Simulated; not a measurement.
**Property card for Rh**

Rh:
```
CELL_PARAMETERS angstrom
      0.00000     1.89999     1.89999
      1.89999     0.00000     1.89999
      1.89999     1.89999     0.00000
ATOMIC_POSITIONS crystal
  Rh 0.00000 0.00000 0.00000
```

Space group Fm-3m (No. 225), fcc (Cu type); conventional cell a = 3.800 Å, b = 3.800 Å, c = 3.800 Å, α = 90.00°, β = 90.00°, γ = 90.00°.

Method: plane-wave PAW r²SCAN. Geometry: relaxed at this level of theory. Other levels are named where they apply.

**Cell and energy**

| Property | Value |
|---|---|
| Volume per atom | 13.72 Å³ |
| Density | 12.46 g/cm³ |

**Electronic structure**

| Item | Value |
|---|---|
| Electronic character | metallic (no gap) |
| Density of states at the Fermi level | 1.2 states/eV per atom (mean over ±0.08 eV) |
| Gap with spin–orbit coupling | none (metallic) |

**Mechanics**

| Quantity | Value |
|---|---|
| Bulk modulus (Birch–Murnaghan fit) | 282 GPa |
| Pressure derivative B′ | 5.2 |
| Elastic constants (relaxed ions, GPa) | C11 = 445, C12 = 200, C44 = 196 |
| Mechanical stability | stable (all eigenvalues of C positive) |
| Hill bulk and shear moduli | 282 and 162 GPa |
| Young's modulus | 409 GPa |
| Poisson's ratio | 0.26 |
| Debye temperature from the elastic constants | 499 K |

Measured values beside these (the calculation is for a static lattice, so differences also hold thermal and zero-point effects unless the basis says static lattice):

| quantity | measured | r²SCAN | basis and source |
|---|---|---|---|
| a (Å) | 3.794 | 3.800 | static lattice; 0 K; static lattice: zero-point anharmonic expansion removed; as given in Daniel Mejia-Rodriguez, S. B. Trickey, Physical review. B. (2018), arXiv:1807.09216 |
| B₀ (GPa) | 271 | 282 | static lattice; 0 K; corrected for temperature and zero-point phonon effects; as given in H. Levämäki, M. P. J. Punkkinen, K. Kokko et al., Physical Review B (2014), arXiv:1402.3671 |
| C11 (GPa) | 413 | 445 | temperature not stated; as given in Michael J. Mehl, Dimitrios A. Papaconstantopoulos, Physical review. B, Condensed matter (1996), arXiv:mtrl-th/9602003 |
| C12 (GPa) | 194 | 200 | temperature not stated; as given in Michael J. Mehl, Dimitrios A. Papaconstantopoulos, Physical review. B, Condensed matter (1996), arXiv:mtrl-th/9602003 |
| C44 (GPa) | 184 | 196 | temperature not stated; as given in Michael J. Mehl, Dimitrios A. Papaconstantopoulos, Physical review. B, Condensed matter (1996), arXiv:mtrl-th/9602003 |

Symmetry was held in the r²SCAN relaxation. The run is not spin-polarised. As this level gives no gap, shear constants depend on the k-mesh and smearing (Fermi–Dirac, 0.1 eV here). On the denser mesh and wider smearing of the elastic run this cell carries a stress of 0.4 GPa. Scalar-relativistic: spin–orbit coupling is off unless named, which matters more the heavier the elements.

Potentials: the earlier of the program's two PAW sets. The files were generated under PBE; for other functionals the program regenerates the frozen cores, and for LDA and PBEsol the local potential too.
